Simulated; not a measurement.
# BH₄ (doublet): PBE, r2SCAN, PBE0, B3LYP, BHLYP, wB97M-V over a scan of the distance H1–H2 along a hydrogen transfer, cc-pVTZ, part 2 of 3

Gaussian basis; cc-pVTZ, all electrons in the functionals.

## 13. PBE0, 0.817 Å

File in.yaml:

```yaml
crystal:
  periodic: [false, false, false]
  atoms:
    - {symbol: H, position_ang: [-2.216811, 0.000000, 0.000000]}
    - {symbol: H, position_ang: [-1.399811, 0.000000, 0.000000]}
    - {symbol: B, position_ang: [0.204189, 0.000000, 0.000000]}
    - {symbol: H, position_ang: [0.713262, 0.000000, 1.077008]}
    - {symbol: H, position_ang: [0.713262, 0.000000, -1.077008]}
basis:
  gaussian: {orbitals: cc-pVTZ}
magnetization: {spin_polarized: true, initial_magnetization: 1}
hamiltonian: {xc: {name: PBE0}}
output: {orbitals: {seedname: orbitals}}
```

Run with:

```bash
$ dft run in.yaml --threads 2 --pin off --events-out ev --progress --plain --max-ram 16896MiB --backend cuda --devices 0, --max-vram 18GiB
```

Standard output, shortened:

```text
Functional definition: PBE0
  name "PBE0"
  cite "Adamo & Barone, J. Chem. Phys. 110, 6158 (1999) doi:10.1063/1.478522"
  cite "Perdew, Burke & Ernzerhof, Phys. Rev. Lett. 77, 3865 (1996) doi:10.1103/PhysRevLett.77.3865"
  parent pbe
[...]
452 factors; their error is unknown
[...]
mean field -736.11755260 eV, -27.0518210997 hartree, gradient 2.1e-5 eV, S^2 0.757081; 1 other end points of the search recorded, 0 dependent functions left out
reference -736.11757911 eV, -27.0518220739 hartree; 5, 4 occupied and 81, 82 virtual orbitals, 452 factors
Total energy: -736.11757911 eV, -27.0518220739 hartree
```

Run time: 1.1 s. Hardware: 1 × H100 (card shared with other runs) with 2 threads of AMD EPYC 7R13, shared host; peak host memory 0.79 GiB.

From the report: ⟨S²⟩ of the determinant 0.757 (pure doublet: 0.75).

From 0.745 Å: -0.055 eV.

The fields below are evaluated on a grid from the run's orbitals.

Frontier orbitals at PBE0/cc-pVTZ (alpha spin), with the share of their density that lies nearest to each atom:

```
orbital  energy (eV)                                      lies on
 HOMO-1       -10.67              H4, H5 about 39 % each; B3 21 %
   HOMO        -5.37  B3 41 %; H1 32 %; H2, H4, H5 about 9 % each
   LUMO        -2.47      B3 60 %; H4, H5 about 16 % each; H2 8 %
```

ELF in a plane through or near 5 of the atoms.

Values, 10 rows by 14 columns:
```
0.00 0.00 0.00 0.00 0.00 0.00 0.00 0.00 0.00 0.00 0.00 0.00 0.00 0.00
0.00 0.00 0.00 0.00 0.00 0.00 0.00 0.00 0.03 0.02 0.00 0.00 0.00 0.00
0.00 0.00 0.00 0.00 0.00 0.00 0.02 0.46 0.97 0.98 0.78 0.02 0.00 0.00
0.00 0.00 0.15 0.62 0.55 0.10 0.12 0.73 1.00 1.00 0.97 0.17 0.00 0.00
0.00 0.03 0.84 0.98 0.99 0.93 0.60 0.75 0.97 0.98 0.78 0.11 0.00 0.00
0.00 0.06 0.92 0.99 1.00 0.99 0.80 0.42 0.19 0.69 0.39 0.06 0.00 0.00
0.00 0.01 0.47 0.88 0.87 0.45 0.27 0.75 1.00 1.00 0.95 0.17 0.00 0.00
0.00 0.00 0.01 0.07 0.05 0.01 0.05 0.63 0.99 1.00 0.93 0.07 0.00 0.00
0.00 0.00 0.00 0.00 0.00 0.00 0.00 0.09 0.58 0.56 0.13 0.00 0.00 0.00
0.00 0.00 0.00 0.00 0.00 0.00 0.00 0.00 0.00 0.00 0.00 0.00 0.00 0.00
```
The map spans 8.8 Å across and 7.4 Å up, centred on the molecule. Atoms in the plane (x, y in Å): H1 (-1.8, 0.0), H2 (-1.0, 0.0), B3 (0.6, 0.0), H4 (1.1, 1.1), H5 (1.1, -1.1).

log10 of the density (e/Å³) in the same plane.

Ten even steps from '0' (-4.0) to '9' (1.1):
```
0000000000000000000000000000
0000000000000000111000000000
0000000000000111222110000000
0000000000011223333321100000
0000011111222344554432210000
0001122222333445665543210000
0012233444444556777653321000
0012334555555667887654321000
0123445666666677777654321000
0123456787877779876654321000
0123456787877779876654321000
0123445666666677777654321000
0012334555555667887654321000
0012233444444566777653321000
0001122222333445665543210000
0000011122223344554432210000
0000000000011223333321100000
0000000000000111221110000000
0000000000000000111000000000
0000000000000000000000000000
```
The map spans 8.8 Å across and 7.4 Å up, centred on the molecule. Atoms in the plane (x, y in Å): H1 (-1.8, 0.0), H2 (-1.0, 0.0), B3 (0.6, 0.0), H4 (1.1, 1.1), H5 (1.1, -1.1).

On the surface of density 0.002 e/bohr³ the electrostatic potential runs from -0.33 to 1.98 V.

The spin density lies nearest to B3 43 %; H1 31 %; H2 11 %; H4, H5 about 7 % each.

## 14. PBE0, 0.962 Å

File in.yaml:

```yaml
crystal:
  periodic: [false, false, false]
  atoms:
    - {symbol: H, position_ang: [-2.226658, 0.000000, 0.000000]}
    - {symbol: H, position_ang: [-1.264658, 0.000000, 0.000000]}
    - {symbol: B, position_ang: [0.194342, 0.000000, 0.000000]}
    - {symbol: H, position_ang: [0.703415, 0.000000, 1.077008]}
    - {symbol: H, position_ang: [0.703416, 0.000000, -1.077008]}
basis:
  gaussian: {orbitals: cc-pVTZ}
magnetization: {spin_polarized: true, initial_magnetization: 1}
hamiltonian: {xc: {name: PBE0}}
output: {orbitals: {seedname: orbitals}}
```

Launched as before.

Standard output, shortened:

```text
Functional definition: PBE0
  name "PBE0"
  cite "Adamo & Barone, J. Chem. Phys. 110, 6158 (1999) doi:10.1063/1.478522"
  cite "Perdew, Burke & Ernzerhof, Phys. Rev. Lett. 77, 3865 (1996) doi:10.1103/PhysRevLett.77.3865"
  parent pbe
[...]
452 factors; their error is unknown
[...]
mean field -736.13470974 eV, -27.0524516130 hartree, gradient 2.4e-5 eV, S^2 0.758848; 1 other end points of the search recorded, 0 dependent functions left out
reference -736.13473571 eV, -27.0524525673 hartree; 5, 4 occupied and 81, 82 virtual orbitals, 452 factors
Total energy: -736.13473571 eV, -27.0524525673 hartree
```

It took 1.6 s on 1 × H100 (card shared with other runs) with 2 threads of AMD EPYC 7R13, shared host; peak host memory 0.8 GiB.

From the report: ⟨S²⟩ of the determinant 0.759 (pure doublet: 0.75).

From 0.745 Å: -0.073 eV.

## 15. PBE0, 1.106 Å

File in.yaml:

```yaml
crystal:
  periodic: [false, false, false]
  atoms:
    - {symbol: H, position_ang: [-2.236436, 0.000000, 0.000000]}
    - {symbol: H, position_ang: [-1.130436, 0.000000, 0.000000]}
    - {symbol: B, position_ang: [0.184564, 0.000000, 0.000000]}
    - {symbol: H, position_ang: [0.693637, 0.000000, 1.077008]}
    - {symbol: H, position_ang: [0.693637, 0.000000, -1.077008]}
basis:
  gaussian: {orbitals: cc-pVTZ}
magnetization: {spin_polarized: true, initial_magnetization: 1}
hamiltonian: {xc: {name: PBE0}}
output: {forces: true, orbitals: {seedname: orbitals}}
```

The command is unchanged.

Standard output, shortened:

```text
Functional definition: PBE0
  name "PBE0"
  cite "Adamo & Barone, J. Chem. Phys. 110, 6158 (1999) doi:10.1063/1.478522"
  cite "Perdew, Burke & Ernzerhof, Phys. Rev. Lett. 77, 3865 (1996) doi:10.1103/PhysRevLett.77.3865"
  parent pbe
[...]
452 factors; their error is unknown
[...]
mean field -736.20368452 eV, -27.0549863893 hartree, gradient 3.1e-5 eV, S^2 0.756444; 1 other end points of the search recorded, 0 dependent functions left out
[...]
Atom 1 at    -1.130436     0.000000     0.000000 Å, force     0.535065     0.000000    -0.000000 eV/Å
Atom 2 at     0.184564     0.000000     0.000000 Å, force    -0.554456    -0.000000    -0.000000 eV/Å
Atom 3 at     0.693637     0.000000     1.077008 Å, force     0.210953     0.000000    -0.136777 eV/Å
Atom 4 at     0.693637     0.000000    -1.077008 Å, force     0.210953     0.000000     0.136777 eV/Å
Dipole moment:     0.216222     0.000000     0.000000 e Å
```

It took 1 s on 1 × H100 (card shared with other runs) with 2 threads of AMD EPYC 7R13, shared host; peak host memory 0.81 GiB.

From the report: ⟨S²⟩ of the determinant 0.756 (pure doublet: 0.75).

From 0.745 Å: -0.142 eV.

## 16. PBE0, 1.251 Å

File in.yaml:

```yaml
crystal:
  periodic: [false, false, false]
  atoms:
    - {symbol: H, position_ang: [-2.246283, 0.000000, 0.000000]}
    - {symbol: H, position_ang: [-0.995283, 0.000000, 0.000000]}
    - {symbol: B, position_ang: [0.174717, 0.000000, 0.000000]}
    - {symbol: H, position_ang: [0.683790, 0.000000, 1.077008]}
    - {symbol: H, position_ang: [0.683790, 0.000000, -1.077008]}
basis:
  gaussian: {orbitals: cc-pVTZ}
magnetization: {spin_polarized: true, initial_magnetization: 1}
hamiltonian: {xc: {name: PBE0}}
output: {forces: true, orbitals: {seedname: orbitals}}
```

Launched as before.

Standard output, shortened:

```text
Functional definition: PBE0
  name "PBE0"
  cite "Adamo & Barone, J. Chem. Phys. 110, 6158 (1999) doi:10.1063/1.478522"
  cite "Perdew, Burke & Ernzerhof, Phys. Rev. Lett. 77, 3865 (1996) doi:10.1103/PhysRevLett.77.3865"
  parent pbe
[...]
452 factors; their error is unknown
[...]
mean field -736.19633173 eV, -27.0547161793 hartree, gradient 2.1e-5 eV, S^2 0.753415; 0 other end points of the search recorded, 0 dependent functions left out
[...]
Atom 1 at    -0.995283     0.000000     0.000000 Å, force    -1.078610    -0.000000     0.000000 eV/Å
Atom 2 at     0.174717     0.000000     0.000000 Å, force     1.135611     0.000000    -0.000000 eV/Å
Atom 3 at     0.683790     0.000000     1.077008 Å, force     0.320465    -0.000000    -0.166634 eV/Å
Atom 4 at     0.683790     0.000000    -1.077008 Å, force     0.320465    -0.000000     0.166634 eV/Å
Dipole moment:     0.164286     0.000000    -0.000000 e Å
```

It took 1.2 s on 1 × H100 (card shared with other runs) with 2 threads of AMD EPYC 7R13, shared host; peak host memory 0.81 GiB.

From the report: ⟨S²⟩ of the determinant 0.753 (pure doublet: 0.75).

From 0.745 Å: -0.134 eV.

## 17. B3LYP, 0.745 Å

File in.yaml:

```yaml
crystal:
  periodic: [false, false, false]
  atoms:
    - {symbol: H, position_ang: [-2.211922, 0.000000, 0.000000]}
    - {symbol: H, position_ang: [-1.466922, 0.000000, 0.000000]}
    - {symbol: B, position_ang: [0.209078, 0.000000, 0.000000]}
    - {symbol: H, position_ang: [0.718151, 0.000000, 1.077008]}
    - {symbol: H, position_ang: [0.718152, 0.000000, -1.077008]}
basis:
  gaussian: {orbitals: cc-pVTZ}
magnetization: {spin_polarized: true, initial_magnetization: 1}
hamiltonian: {xc: {name: B3LYP}}
```

The command is unchanged.

Standard output, shortened:

```text
Functional definition: B3LYP
  name "B3LYP"
  cite "Stephens, Devlin, Chabalowski & Frisch, J. Phys. Chem. 98, 11623 (1994) doi:10.1021/j100096a001"
  cite "Becke, Phys. Rev. A 38, 3098 (1988) doi:10.1103/PhysRevA.38.3098"
  cite "Lee, Yang & Parr, Phys. Rev. B 37, 785 (1988) doi:10.1103/PhysRevB.37.785"
  cite "Vosko, Wilk & Nusair, Can. J. Phys. 58, 1200 (1980) doi:10.1139/p80-159"
[...]
452 factors; their error is unknown
[...]
mean field -737.75116037 eV, -27.1118550780 hartree, gradient 1.4e-5 eV, S^2 0.754340; 1 other end points of the search recorded, 0 dependent functions left out
reference -737.75137066 eV, -27.1118628060 hartree; 5, 4 occupied and 81, 82 virtual orbitals, 452 factors
Total energy: -737.75137066 eV, -27.1118628060 hartree
```

Wall time 1.2 s (1 × H100 (card shared with other runs) with 2 threads of AMD EPYC 7R13, shared host); peak host memory 0.8 GiB.

From the report: ⟨S²⟩ of the determinant 0.754 (pure doublet: 0.75).

## 18. B3LYP, 0.817 Å

File in.yaml:

```yaml
crystal:
  periodic: [false, false, false]
  atoms:
    - {symbol: H, position_ang: [-2.216811, 0.000000, 0.000000]}
    - {symbol: H, position_ang: [-1.399811, 0.000000, 0.000000]}
    - {symbol: B, position_ang: [0.204189, 0.000000, 0.000000]}
    - {symbol: H, position_ang: [0.713262, 0.000000, 1.077008]}
    - {symbol: H, position_ang: [0.713262, 0.000000, -1.077008]}
basis:
  gaussian: {orbitals: cc-pVTZ}
magnetization: {spin_polarized: true, initial_magnetization: 1}
hamiltonian: {xc: {name: B3LYP}}
```

Launched as before.

Standard output, shortened:

```text
Functional definition: B3LYP
  name "B3LYP"
  cite "Stephens, Devlin, Chabalowski & Frisch, J. Phys. Chem. 98, 11623 (1994) doi:10.1021/j100096a001"
  cite "Becke, Phys. Rev. A 38, 3098 (1988) doi:10.1103/PhysRevA.38.3098"
  cite "Lee, Yang & Parr, Phys. Rev. B 37, 785 (1988) doi:10.1103/PhysRevB.37.785"
  cite "Vosko, Wilk & Nusair, Can. J. Phys. 58, 1200 (1980) doi:10.1139/p80-159"
[...]
452 factors; their error is unknown
[...]
mean field -737.79823211 eV, -27.1135849324 hartree, gradient 2.2e-5 eV, S^2 0.755606; 1 other end points of the search recorded, 0 dependent functions left out
reference -737.79844012 eV, -27.1135925768 hartree; 5, 4 occupied and 81, 82 virtual orbitals, 452 factors
Total energy: -737.79844012 eV, -27.1135925768 hartree
```

Wall time 1 s (1 × H100 (card shared with other runs) with 2 threads of AMD EPYC 7R13, shared host); peak host memory 0.8 GiB.

From the report: ⟨S²⟩ of the determinant 0.756 (pure doublet: 0.75).

From 0.745 Å: -0.047 eV.

## 19. B3LYP, 0.962 Å

File in.yaml:

```yaml
crystal:
  periodic: [false, false, false]
  atoms:
    - {symbol: H, position_ang: [-2.226658, 0.000000, 0.000000]}
    - {symbol: H, position_ang: [-1.264658, 0.000000, 0.000000]}
    - {symbol: B, position_ang: [0.194342, 0.000000, 0.000000]}
    - {symbol: H, position_ang: [0.703415, 0.000000, 1.077008]}
    - {symbol: H, position_ang: [0.703416, 0.000000, -1.077008]}
basis:
  gaussian: {orbitals: cc-pVTZ}
magnetization: {spin_polarized: true, initial_magnetization: 1}
hamiltonian: {xc: {name: B3LYP}}
```

Launched as before.

Standard output, shortened:

```text
Functional definition: B3LYP
  name "B3LYP"
  cite "Stephens, Devlin, Chabalowski & Frisch, J. Phys. Chem. 98, 11623 (1994) doi:10.1021/j100096a001"
  cite "Becke, Phys. Rev. A 38, 3098 (1988) doi:10.1103/PhysRevA.38.3098"
  cite "Lee, Yang & Parr, Phys. Rev. B 37, 785 (1988) doi:10.1103/PhysRevB.37.785"
  cite "Vosko, Wilk & Nusair, Can. J. Phys. 58, 1200 (1980) doi:10.1139/p80-159"
[...]
452 factors; their error is unknown
[...]
mean field -737.80449186 eV, -27.1138149739 hartree, gradient 8.8e-6 eV, S^2 0.756956; 1 other end points of the search recorded, 0 dependent functions left out
reference -737.80470155 eV, -27.1138226801 hartree; 5, 4 occupied and 81, 82 virtual orbitals, 452 factors
Total energy: -737.80470155 eV, -27.1138226801 hartree
```

Wall time 1.4 s (1 × H100 (card shared with other runs) with 2 threads of AMD EPYC 7R13, shared host); peak host memory 0.8 GiB.

From the report: ⟨S²⟩ of the determinant 0.757 (pure doublet: 0.75).

From 0.745 Å: -0.053 eV.

## 20. B3LYP, 1.106 Å

File in.yaml:

```yaml
crystal:
  periodic: [false, false, false]
  atoms:
    - {symbol: H, position_ang: [-2.236436, 0.000000, 0.000000]}
    - {symbol: H, position_ang: [-1.130436, 0.000000, 0.000000]}
    - {symbol: B, position_ang: [0.184564, 0.000000, 0.000000]}
    - {symbol: H, position_ang: [0.693637, 0.000000, 1.077008]}
    - {symbol: H, position_ang: [0.693637, 0.000000, -1.077008]}
basis:
  gaussian: {orbitals: cc-pVTZ}
magnetization: {spin_polarized: true, initial_magnetization: 1}
hamiltonian: {xc: {name: B3LYP}}
```

Launched as before.

Standard output, shortened:

```text
Functional definition: B3LYP
  name "B3LYP"
  cite "Stephens, Devlin, Chabalowski & Frisch, J. Phys. Chem. 98, 11623 (1994) doi:10.1021/j100096a001"
  cite "Becke, Phys. Rev. A 38, 3098 (1988) doi:10.1103/PhysRevA.38.3098"
  cite "Lee, Yang & Parr, Phys. Rev. B 37, 785 (1988) doi:10.1103/PhysRevB.37.785"
  cite "Vosko, Wilk & Nusair, Can. J. Phys. 58, 1200 (1980) doi:10.1139/p80-159"
[...]
452 factors; their error is unknown
[...]
mean field -737.86936260 eV, -27.1161989297 hartree, gradient 3.0e-5 eV, S^2 0.755230; 1 other end points of the search recorded, 0 dependent functions left out
reference -737.86957273 eV, -27.1162066518 hartree; 5, 4 occupied and 81, 82 virtual orbitals, 452 factors
Total energy: -737.86957273 eV, -27.1162066518 hartree
```

Wall time 1 s (1 × H100 (card shared with other runs) with 2 threads of AMD EPYC 7R13, shared host); peak host memory 0.79 GiB.

From the report: ⟨S²⟩ of the determinant 0.755 (pure doublet: 0.75).

From 0.745 Å: -0.118 eV.

## 21. B3LYP, 1.251 Å

File in.yaml:

```yaml
crystal:
  periodic: [false, false, false]
  atoms:
    - {symbol: H, position_ang: [-2.246283, 0.000000, 0.000000]}
    - {symbol: H, position_ang: [-0.995283, 0.000000, 0.000000]}
    - {symbol: B, position_ang: [0.174717, 0.000000, 0.000000]}
    - {symbol: H, position_ang: [0.683790, 0.000000, 1.077008]}
    - {symbol: H, position_ang: [0.683790, 0.000000, -1.077008]}
basis:
  gaussian: {orbitals: cc-pVTZ}
magnetization: {spin_polarized: true, initial_magnetization: 1}
hamiltonian: {xc: {name: B3LYP}}
```

The command is unchanged.

Standard output, shortened:

```text
Functional definition: B3LYP
  name "B3LYP"
  cite "Stephens, Devlin, Chabalowski & Frisch, J. Phys. Chem. 98, 11623 (1994) doi:10.1021/j100096a001"
  cite "Becke, Phys. Rev. A 38, 3098 (1988) doi:10.1103/PhysRevA.38.3098"
  cite "Lee, Yang & Parr, Phys. Rev. B 37, 785 (1988) doi:10.1103/PhysRevB.37.785"
  cite "Vosko, Wilk & Nusair, Can. J. Phys. 58, 1200 (1980) doi:10.1139/p80-159"
[...]
452 factors; their error is unknown
[...]
mean field -737.86498052 eV, -27.1160378911 hartree, gradient 8.8e-5 eV, S^2 0.753029; 0 other end points of the search recorded, 0 dependent functions left out
reference -737.86518888 eV, -27.1160455483 hartree; 5, 4 occupied and 81, 82 virtual orbitals, 452 factors
Total energy: -737.86518888 eV, -27.1160455483 hartree
```

Run time: 1.1 s. Hardware: 1 × H100 (card shared with other runs) with 2 threads of AMD EPYC 7R13, shared host; peak host memory 0.8 GiB.

From the report: ⟨S²⟩ of the determinant 0.753 (pure doublet: 0.75).

From 0.745 Å: -0.114 eV.

## 22. BHLYP, 0.745 Å

File in.yaml:

```yaml
crystal:
  periodic: [false, false, false]
  atoms:
    - {symbol: H, position_ang: [-2.211922, 0.000000, 0.000000]}
    - {symbol: H, position_ang: [-1.466922, 0.000000, 0.000000]}
    - {symbol: B, position_ang: [0.209078, 0.000000, 0.000000]}
    - {symbol: H, position_ang: [0.718151, 0.000000, 1.077008]}
    - {symbol: H, position_ang: [0.718152, 0.000000, -1.077008]}
basis:
  gaussian: {orbitals: cc-pVTZ}
magnetization: {spin_polarized: true, initial_magnetization: 1}
hamiltonian: {xc: {name: BHLYP}}
```

The command is unchanged.

Standard output, shortened:

```text
Functional definition: BHLYP
  name "BHLYP"
  cite "Becke, J. Chem. Phys. 98, 1372 (1993) doi:10.1063/1.464304"
  cite "Becke, Phys. Rev. A 38, 3098 (1988) doi:10.1103/PhysRevA.38.3098"
  cite "Lee, Yang & Parr, Phys. Rev. B 37, 785 (1988) doi:10.1103/PhysRevB.37.785"
[...]
475 factors; their error is unknown
[...]
mean field -736.91072259 eV, -27.0809695591 hartree, gradient 1.8e-5 eV, S^2 0.757129; 1 other end points of the search recorded, 0 dependent functions left out
reference -736.91086672 eV, -27.0809748557 hartree; 5, 4 occupied and 81, 82 virtual orbitals, 475 factors
Total energy: -736.91086672 eV, -27.0809748557 hartree
```

Run time: 1.5 s. Hardware: 1 × H100 (card shared with other runs) with 2 threads of AMD EPYC 7R13, shared host; peak host memory 0.8 GiB.

From the report: ⟨S²⟩ of the determinant 0.757 (pure doublet: 0.75).

## 23. BHLYP, 0.817 Å

File in.yaml:

```yaml
crystal:
  periodic: [false, false, false]
  atoms:
    - {symbol: H, position_ang: [-2.216811, 0.000000, 0.000000]}
    - {symbol: H, position_ang: [-1.399811, 0.000000, 0.000000]}
    - {symbol: B, position_ang: [0.204189, 0.000000, 0.000000]}
    - {symbol: H, position_ang: [0.713262, 0.000000, 1.077008]}
    - {symbol: H, position_ang: [0.713262, 0.000000, -1.077008]}
basis:
  gaussian: {orbitals: cc-pVTZ}
magnetization: {spin_polarized: true, initial_magnetization: 1}
hamiltonian: {xc: {name: BHLYP}}
```

The command is unchanged.

Standard output, shortened:

```text
Functional definition: BHLYP
  name "BHLYP"
  cite "Becke, J. Chem. Phys. 98, 1372 (1993) doi:10.1063/1.464304"
  cite "Becke, Phys. Rev. A 38, 3098 (1988) doi:10.1103/PhysRevA.38.3098"
  cite "Lee, Yang & Parr, Phys. Rev. B 37, 785 (1988) doi:10.1103/PhysRevB.37.785"
[...]
475 factors; their error is unknown
[...]
mean field -736.93806545 eV, -27.0819743908 hartree, gradient 1.8e-5 eV, S^2 0.759714; 1 other end points of the search recorded, 0 dependent functions left out
reference -736.93820674 eV, -27.0819795832 hartree; 5, 4 occupied and 81, 82 virtual orbitals, 475 factors
Total energy: -736.93820674 eV, -27.0819795832 hartree
```

Run time: 1.2 s. Hardware: 1 × H100 (card shared with other runs) with 2 threads of AMD EPYC 7R13, shared host; peak host memory 0.8 GiB.

From the report: ⟨S²⟩ of the determinant 0.760 (pure doublet: 0.75).

From 0.745 Å: -0.027 eV.

## 24. BHLYP, 0.962 Å

File in.yaml:

```yaml
crystal:
  periodic: [false, false, false]
  atoms:
    - {symbol: H, position_ang: [-2.226658, 0.000000, 0.000000]}
    - {symbol: H, position_ang: [-1.264658, 0.000000, 0.000000]}
    - {symbol: B, position_ang: [0.194342, 0.000000, 0.000000]}
    - {symbol: H, position_ang: [0.703415, 0.000000, 1.077008]}
    - {symbol: H, position_ang: [0.703416, 0.000000, -1.077008]}
basis:
  gaussian: {orbitals: cc-pVTZ}
magnetization: {spin_polarized: true, initial_magnetization: 1}
hamiltonian: {xc: {name: BHLYP}}
```

Same command.

Standard output, shortened:

```text
Functional definition: BHLYP
  name "BHLYP"
  cite "Becke, J. Chem. Phys. 98, 1372 (1993) doi:10.1063/1.464304"
  cite "Becke, Phys. Rev. A 38, 3098 (1988) doi:10.1103/PhysRevA.38.3098"
  cite "Lee, Yang & Parr, Phys. Rev. B 37, 785 (1988) doi:10.1103/PhysRevB.37.785"
[...]
475 factors; their error is unknown
[...]
mean field -736.93313464 eV, -27.0817931868 hartree, gradient 5.5e-5 eV, S^2 0.762487; 1 other end points of the search recorded, 0 dependent functions left out
reference -736.93327565 eV, -27.0817983688 hartree; 5, 4 occupied and 81, 82 virtual orbitals, 475 factors
Total energy: -736.93327565 eV, -27.0817983688 hartree
```

Run time: 0.97 s. Hardware: 1 × H100 (card shared with other runs) with 2 threads of AMD EPYC 7R13, shared host; peak host memory 0.8 GiB.

From the report: ⟨S²⟩ of the determinant 0.762 (pure doublet: 0.75).

From 0.745 Å: -0.022 eV.

## 25. BHLYP, 1.106 Å

File in.yaml:

```yaml
crystal:
  periodic: [false, false, false]
  atoms:
    - {symbol: H, position_ang: [-2.236436, 0.000000, 0.000000]}
    - {symbol: H, position_ang: [-1.130436, 0.000000, 0.000000]}
    - {symbol: B, position_ang: [0.184564, 0.000000, 0.000000]}
    - {symbol: H, position_ang: [0.693637, 0.000000, 1.077008]}
    - {symbol: H, position_ang: [0.693637, 0.000000, -1.077008]}
basis:
  gaussian: {orbitals: cc-pVTZ}
magnetization: {spin_polarized: true, initial_magnetization: 1}
hamiltonian: {xc: {name: BHLYP}}
```

Launched as before.

Standard output, shortened:

```text
Functional definition: BHLYP
  name "BHLYP"
  cite "Becke, J. Chem. Phys. 98, 1372 (1993) doi:10.1063/1.464304"
  cite "Becke, Phys. Rev. A 38, 3098 (1988) doi:10.1103/PhysRevA.38.3098"
  cite "Lee, Yang & Parr, Phys. Rev. B 37, 785 (1988) doi:10.1103/PhysRevB.37.785"
[...]
475 factors; their error is unknown
[...]
mean field -737.03034393 eV, -27.0853655622 hartree, gradient 4.1e-5 eV, S^2 0.758785; 0 other end points of the search recorded, 0 dependent functions left out
reference -737.03048484 eV, -27.0853707405 hartree; 5, 4 occupied and 81, 82 virtual orbitals, 475 factors
Total energy: -737.03048484 eV, -27.0853707405 hartree
```

Wall time 0.97 s (1 × H100 (card shared with other runs) with 2 threads of AMD EPYC 7R13, shared host); peak host memory 0.8 GiB.

From the report: ⟨S²⟩ of the determinant 0.759 (pure doublet: 0.75).

From 0.745 Å: -0.120 eV.

(Part 2 of 3 ends here.)
